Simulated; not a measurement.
# AlPH (quartet): correlated methods under varied settings at distance Al1–H3 = 5.425 Å

What do other methods and options give for AlPH (quartet) at this geometry, and how long do they take?

Program: an electronic-structure code, Gaussian basis. Level of theory: the settings change from run to run. These are calculated values, not measurements.

18 further runs of the same task are left out: 14 that didn't finish, 4 set aside as unsound or not needed.

### 1 What is computed

The geometry derives from a PBE0/def2-TZVP stationary point (not a proven minimum). One bond is set to the value named and the two fragments are kept rigid.

3 atoms, charge 0, spin multiplicity 4.

Atoms are counted from 1 here; the program's logs count them from 0.

Bond lengths: Al1–P2 2.386 Å.

### 2 CASCI(3,4)/6-31G

Input file in.yaml:

```yaml
crystal:
  periodic: [false, false, false]
  atoms:
    - {symbol: Al, position_ang: [0.000000, -0.165138, 1.206980]}
    - {symbol: P, position_ang: [0.000000, -0.006433, -1.173969]}
    - {symbol: H, position_ang: [0.000000, 4.618289, 3.766168]}
basis:
  gaussian: {orbitals: 6-31G}
magnetization: {spin_polarized: false, initial_magnetization: 3}
correlation: {active_space: {window: {electrons: 3, orbitals: 4}, fixed_orbitals: true, states: [{multiplicity: 4, weights: [1, 1, 1, 0.5]}]}}
scf: {lower_state_search: light}
output: {forces: true}
```

Launch:

```bash
dft run in.yaml --threads 1 --pin off --events-out ev --progress --plain --max-ram 2393MiB
```

Standard output:

```text
Functional definition: HF
  name "HF"
  cite "Fock, Z. Phys. 61, 126 (1930) doi:10.1007/BF01340294"
  parent pbe
  exchange = exact_x
  correlation = 0
538 factors; integrals over basis functions are off by at most 1.0e-7 eV
mean field evaluation 1: about -15864.1099 eV, gradient 1.0e1 eV
mean field evaluation 2: about -15864.1121 eV, gradient 1.0e1 eV
mean field evaluation 4: about -15865.0964 eV, gradient 2.6e0 eV
mean field evaluation 8: about -15865.2288 eV, gradient 3.3e-1 eV
mean field evaluation 16: about -15865.2402 eV, gradient 1.0e-2 eV
mean field evaluation 32: about -15861.1289 eV, gradient 8.7e0 eV
mean field evaluation 64: about -15865.7611 eV, gradient 4.2e-5 eV
mean field evaluation 96: about -15863.1559 eV, gradient 5.7e0 eV
mean field evaluation 128: about -15865.7617 eV, gradient 3.6e-1 eV
mean field evaluation 160: about -15865.2402 eV, gradient 1.2e-2 eV
mean field -15865.76107206 eV, -583.0559651991 hartree, gradient 2.5e-6 eV, S^2 3.750000; 12 other end points of the search recorded, 0 dependent functions left out
reference -15865.76107206 eV, -583.0559651991 hartree; 16, 13 occupied and 12, 15 virtual orbitals, 538 factors
state -15865.76107206 eV, -583.0559651991 hartree
state -15859.87752240 eV, -582.8397487372 hartree
state -15859.63664531 eV, -582.8308966674 hartree
state -15853.98972790 eV, -582.6233762800 hartree
the calculation of the forces begins
Total energy: -15860.64860106 eV, -582.8680853553 hartree
Atom 0 at     0.000000    -0.165138     1.206980 Å, force     0.000000    -0.108918     2.643146 eV/Å
Atom 1 at     0.000000    -0.006433    -1.173969 Å, force     0.000000     0.163714    -2.619242 eV/Å
Atom 2 at     0.000000     4.618289     3.766168 Å, force    -0.000000    -0.054796    -0.023904 eV/Å
Dipole moment:     0.000000     0.661928     0.027231 e Å
```

Wall time 1.1 s (1 thread of Arm Neoverse V2, shared host).

From the report: 2 determinants; active occupations (of the averaged states) 0.86, 0.71, 0.71, 0.71.

### 3 NEVPT4(SD)(5,4)/STO-3G

Input file in.yaml:

```yaml
crystal:
  periodic: [false, false, false]
  atoms:
    - {symbol: Al, position_ang: [0.000000, -0.165138, 1.206980]}
    - {symbol: P, position_ang: [0.000000, -0.006433, -1.173969]}
    - {symbol: H, position_ang: [0.000000, 4.618289, 3.766168]}
basis:
  gaussian: {orbitals: STO-3G}
magnetization: {spin_polarized: false, initial_magnetization: 3}
correlation: {method: fic_nevpt4_sd, electrons: valence, active_space: {window: {electrons: 5, orbitals: 4}}}
```

Launched as before.

Standard output:

```text
Functional definition: HF
  name "HF"
  cite "Fock, Z. Phys. 61, 126 (1930) doi:10.1007/BF01340294"
  parent pbe
  exchange = exact_x
  correlation = 0
195 factors; integrals over basis functions are off by at most 1.5e-5 eV
mean field evaluation 1: about -15673.7916 eV, gradient 6.7e0 eV
mean field evaluation 2: about -15673.7963 eV, gradient 6.7e0 eV
mean field evaluation 4: about -15681.1921 eV, gradient 5.6e0 eV
mean field evaluation 8: about -15681.2281 eV, gradient 5.2e0 eV
mean field evaluation 16: about -15679.6009 eV, gradient 5.0e0 eV
mean field evaluation 32: about -15679.9151 eV, gradient 3.3e-3 eV
mean field evaluation 64: about -15677.5221 eV, gradient 7.8e0 eV
mean field -15681.44934406 eV, -576.2826341262 hartree, gradient 2.4e-6 eV, S^2 3.750000; 6 other end points of the search recorded, 0 dependent functions left out
reference -15681.44934406 eV, -576.2826341262 hartree; 16, 13 occupied and 3, 6 virtual orbitals, 195 factors
state -15681.44934406 eV, -576.2826341262 hartree
state -15681.44934406 eV, -576.2826341262 hartree; corrected -15682.67220608 eV, -576.3275734762 hartree
WARN: 1 active orbitals are nearly empty or full. The corrections depend on them more than the energy does, and are more stable in an active space without them
Total energy: -15682.67220608 eV, -576.3275734762 hartree
```

Wall time 0.39 s (1 thread of Arm Neoverse V2, shared host).

From the report: 3 determinants; active occupations 2.00, 1.00, 1.00, 1.00. The report marks this result as in doubt.

### 4 NEVPT4(SD)(3,6)/6-31G

Input file in.yaml:

```yaml
crystal:
  periodic: [false, false, false]
  atoms:
    - {symbol: Al, position_ang: [0.000000, -0.165138, 1.206980]}
    - {symbol: P, position_ang: [0.000000, -0.006433, -1.173969]}
    - {symbol: H, position_ang: [0.000000, 4.618289, 3.766168]}
basis:
  gaussian: {orbitals: 6-31G}
magnetization: {spin_polarized: false, initial_magnetization: 3}
correlation: {method: fic_nevpt4_sd, electrons: all, active_space: {window: {electrons: 3, orbitals: 6}}}
```

The command is unchanged.

Standard output:

```text
Functional definition: HF
  name "HF"
  cite "Fock, Z. Phys. 61, 126 (1930) doi:10.1007/BF01340294"
  parent pbe
  exchange = exact_x
  correlation = 0
310 factors; integrals over basis functions are off by at most 2.1e-4 eV
mean field evaluation 1: about -15864.1100 eV, gradient 1.0e1 eV
mean field evaluation 2: about -15864.1121 eV, gradient 1.0e1 eV
mean field evaluation 4: about -15865.0965 eV, gradient 2.6e0 eV
mean field evaluation 8: about -15865.2288 eV, gradient 3.3e-1 eV
mean field evaluation 16: about -15865.2402 eV, gradient 1.0e-2 eV
mean field evaluation 32: about -15861.1288 eV, gradient 8.7e0 eV
mean field evaluation 64: about -15865.7610 eV, gradient 4.2e-5 eV
mean field evaluation 96: about -15863.1558 eV, gradient 5.7e0 eV
mean field evaluation 128: about -15865.7616 eV, gradient 3.6e-1 eV
mean field evaluation 160: about -15865.2402 eV, gradient 1.2e-2 eV
mean field -15865.76103139 eV, -583.0559637044 hartree, gradient 2.4e-6 eV, S^2 3.750000; 12 other end points of the search recorded, 0 dependent functions left out
reference -15865.76103139 eV, -583.0559637044 hartree; 16, 13 occupied and 12, 15 virtual orbitals, 310 factors
state -15865.81078060 eV, -583.0577919544 hartree
state -15865.81078060 eV, -583.0577919544 hartree; corrected -15867.67816220 eV, -583.1264169623 hartree
WARN: 1 active orbitals are nearly empty or full. The corrections depend on them more than the energy does, and are more stable in an active space without them
Total energy: -15867.67816220 eV, -583.1264169623 hartree
```

Wall time 3.6 s (1 thread of Arm Neoverse V2, shared host).

From the report: 12 determinants; active occupations 1.00, 1.00, 1.00, 0.00, 0.00, 0.00. The report marks this result as in doubt.

### 5 MRCISD+Q(relaxed)(5,4)/cc-pVDZ

Input file in.yaml:

```yaml
crystal:
  periodic: [false, false, false]
  atoms:
    - {symbol: Al, position_ang: [0.000000, -0.165138, 1.206980]}
    - {symbol: P, position_ang: [0.000000, -0.006433, -1.173969]}
    - {symbol: H, position_ang: [0.000000, 4.618289, 3.766168]}
basis:
  gaussian: {orbitals: cc-pVDZ}
magnetization: {spin_polarized: false, initial_magnetization: 3}
correlation: {method: fic_mrcisd_q_relaxed, electrons: valence, active_space: {window: {electrons: 5, orbitals: 4}}}
```

The command is unchanged.

Standard output:

```text
Functional definition: HF
  name "HF"
  cite "Fock, Z. Phys. 61, 126 (1930) doi:10.1007/BF01340294"
  parent pbe
  exchange = exact_x
  correlation = 0
417 factors; integrals over basis functions are off by at most 7.2e-4 eV
mean field evaluation 1: about -15864.3657 eV, gradient 8.3e0 eV
mean field evaluation 2: about -15864.3733 eV, gradient 8.4e0 eV
mean field evaluation 4: about -15866.6240 eV, gradient 2.2e0 eV
mean field evaluation 8: about -15866.7005 eV, gradient 8.1e-1 eV
mean field evaluation 16: about -15866.7217 eV, gradient 1.2e-1 eV
mean field evaluation 32: about -15865.3131 eV, gradient 1.2e1 eV
mean field evaluation 64: about -15867.3456 eV, gradient 1.7e-6 eV
mean field evaluation 96: about -15867.3456 eV, gradient 2.2e-6 eV
mean field evaluation 128: about -15866.4898 eV, gradient 3.3e0 eV
mean field evaluation 160: about -15866.7173 eV, gradient 7.0e-2 eV
mean field evaluation 192: about -15866.3328 eV, gradient 5.6e0 eV
mean field evaluation 224: about -15866.7177 eV, gradient 1.6e-5 eV
mean field -15867.34561577 eV, -583.1141961064 hartree, gradient 2.3e-6 eV, S^2 3.750000; 14 other end points of the search recorded, 0 dependent functions left out
reference -15867.34561577 eV, -583.1141961064 hartree; 16, 13 occupied and 25, 28 virtual orbitals, 417 factors
state -15867.34561577 eV, -583.1141961064 hartree
contracted CI cycle   1: correlation 0.00000000 eV, 0.0000000000 hartree, residual 1.24e1 eV
contracted CI cycle   2: correlation -3.72498826 eV, -0.1368907936 hartree, residual 1.84e0 eV
contracted CI cycle   3: correlation -3.84614570 eV, -0.1413432473 hartree, residual 5.56e-1 eV
contracted CI cycle   4: correlation -3.85633992 eV, -0.1417178782 hartree, residual 1.76e-1 eV
contracted CI cycle   5: correlation -3.85735302 eV, -0.1417551089 hartree, residual 6.22e-2 eV
contracted CI cycle   6: correlation -3.85747362 eV, -0.1417595407 hartree, residual 2.71e-2 eV
contracted CI cycle   7: correlation -3.85749668 eV, -0.1417603883 hartree, residual 1.17e-2 eV
contracted CI cycle   8: correlation -3.85750128 eV, -0.1417605574 hartree, residual 4.54e-3 eV
contracted CI cycle   9: correlation -3.85750191 eV, -0.1417605805 hartree, residual 1.84e-3 eV
contracted CI cycle  10: correlation -3.85750202 eV, -0.1417605845 hartree, residual 7.50e-4 eV
state -15867.34561577 eV, -583.1141961064 hartree; corrected -15871.66177325 eV, -583.2728119681 hartree
WARN: 1 active orbitals are nearly empty or full. The corrections depend on them more than the energy does, and are more stable in an active space without them
Total energy: -15871.66177325 eV, -583.2728119681 hartree
```

Run time: 2.2 s. Hardware: 1 thread of Arm Neoverse V2, shared host.

From the report: 3 determinants; active occupations 2.00, 1.00, 1.00, 1.00. The report marks this result as in doubt.

### 6 CCSDT(Q)/B on UHF/def2-SVP

Input file in.yaml:

```yaml
crystal:
  periodic: [false, false, false]
  atoms:
    - {symbol: Al, position_ang: [0.000000, -0.165138, 1.206980]}
    - {symbol: P, position_ang: [0.000000, -0.006433, -1.173969]}
    - {symbol: H, position_ang: [0.000000, 4.618289, 3.766168]}
basis:
  gaussian: {orbitals: def2-SVP}
magnetization: {spin_polarized: true, initial_magnetization: 3}
correlation: {method: ccsdt_q_b, electrons: outside_noble_gas}
scf: {omitted_lower_state_checks: [cluster_reference]}
```

Launched as before.

Standard output:

```text
Functional definition: HF
  name "HF"
  cite "Fock, Z. Phys. 61, 126 (1930) doi:10.1007/BF01340294"
  parent pbe
  exchange = exact_x
  correlation = 0
these checks for a lower state are left out or cut short: cluster_reference
586 factors; integrals over basis functions are off by at most 1.7e-7 eV
mean field evaluation 1: about -15855.7107 eV, gradient 9.0e0 eV
mean field evaluation 2: about -15855.7154 eV, gradient 9.0e0 eV
mean field evaluation 4: about -15856.2115 eV, gradient 6.9e0 eV
mean field evaluation 8: about -15861.3657 eV, gradient 5.4e0 eV
mean field evaluation 16: about -15862.2378 eV, gradient 1.1e-2 eV
mean field evaluation 32: about -15862.2373 eV, gradient 7.2e-2 eV
mean field evaluation 64: about -15862.2383 eV, gradient 3.6e-3 eV
mean field evaluation 96: about -15861.6343 eV, gradient 1.5e-3 eV
mean field evaluation 128: about -15862.2382 eV, gradient 2.6e-3 eV
mean field evaluation 160: about -15862.2307 eV, gradient 2.4e-1 eV
mean field evaluation 192: about -15862.2278 eV, gradient 2.8e-1 eV
mean field evaluation 224: about -15862.2376 eV, gradient 8.6e-2 eV
mean field evaluation 256: about -15861.6215 eV, gradient 3.3e-1 eV
mean field evaluation 288: about -15858.0874 eV, gradient 9.1e0 eV
mean field evaluation 320: about -15859.3391 eV, gradient 4.1e0 eV
mean field evaluation 352: about -15862.2185 eV, gradient 5.6e-1 eV
mean field -15862.23828266 eV, -582.9265050766 hartree, gradient 1.0e-10 eV, S^2 3.879809; 18 other end points of the search recorded, 0 dependent functions left out
10 core orbitals not correlated: weight in the atoms' cores, before any rotation towards them, 1.000 or more for the frozen orbitals, at most 0.000 for the correlated occupied ones
reference -15862.23828266 eV, -582.9265050766 hartree; 6, 3 occupied and 25, 28 virtual orbitals, 586 factors
second order -2.96600365 eV of doubles, -0.00000000 eV of singles
cycle   1  -3.53215892 eV  change   -5.7e-1 eV  update   8.6e-2
cycle   2  -3.91194283 eV  change   -3.8e-1 eV  update   4.8e-2
cycle   3  -3.98731008 eV  change   -7.5e-2 eV  update   2.8e-2
cycle   4  -4.00462681 eV  change   -1.7e-2 eV  update   1.8e-2
cycle   5  -4.01711373 eV  change   -1.2e-2 eV  update   9.9e-3
cycle   6  -4.02088571 eV  change   -3.8e-3 eV  update   6.3e-3
cycle   7  -4.02221668 eV  change   -1.3e-3 eV  update   4.0e-3
cycle   8  -4.02487540 eV  change   -2.7e-3 eV  update   3.3e-3
cycle   9  -4.02567412 eV  change   -8.0e-4 eV  update   2.7e-3
cycle  10  -4.02497438 eV  change    7.0e-4 eV  update   2.3e-3
cycle  11  -4.02582146 eV  change   -8.5e-4 eV  update   2.0e-3
cycle  12  -4.02700066 eV  change   -1.2e-3 eV  update   1.8e-3
cycle  13  -4.02818615 eV  change   -1.2e-3 eV  update   1.5e-3
cycle  14  -4.02849655 eV  change   -3.1e-4 eV  update   1.3e-3
cycle  15  -4.02820008 eV  change    3.0e-4 eV  update   1.0e-3
cycle  16  -4.02831595 eV  change   -1.2e-4 eV  update   7.1e-4
cycle  17  -4.02866052 eV  change   -3.4e-4 eV  update   4.6e-4
cycle  18  -4.02886273 eV  change   -2.0e-4 eV  update   2.8e-4
cycle  19  -4.02894454 eV  change   -8.2e-5 eV  update   1.7e-4
cycle  20  -4.02885618 eV  change    8.8e-5 eV  update   1.0e-4
cycle  21  -4.02882550 eV  change    3.1e-5 eV  update   6.1e-5
cycle  22  -4.02880891 eV  change    1.7e-5 eV  update   3.8e-5
cycle  23  -4.02880386 eV  change    5.1e-6 eV  update   2.3e-5
cycle  24  -4.02880633 eV  change   -2.5e-6 eV  update   1.4e-5
cycle  25  -4.02880736 eV  change   -1.0e-6 eV  update   9.4e-6
cycle  26  -4.02880951 eV  change   -2.2e-6 eV  update   6.5e-6
cycle  27  -4.02881207 eV  change   -2.6e-6 eV  update   4.1e-6
cycle  28  -4.02881391 eV  change   -1.8e-6 eV  update   2.7e-6
cycle  29  -4.02881410 eV  change   -1.9e-7 eV  update   1.7e-6
cycle  30  -4.02881454 eV  change   -4.4e-7 eV  update   1.2e-6
cycle  31  -4.02881457 eV  change   -2.9e-8 eV  update   7.4e-7
perturbative correction -0.00656052 eV, -0.0002410947 hartree
Total energy: -15866.27365776 eV, -583.0748023760 hartree
Checks for a lower state left out: cluster_reference
```

It took 14 s on 1 thread of Arm Neoverse V2, shared host.

From the report: ⟨S²⟩ of the determinant 3.880 (pure quartet: 3.75); correlation -4.0354 eV; T1 0.064; largest double amplitude 0.07.

(Continued in part 2 of 2.)
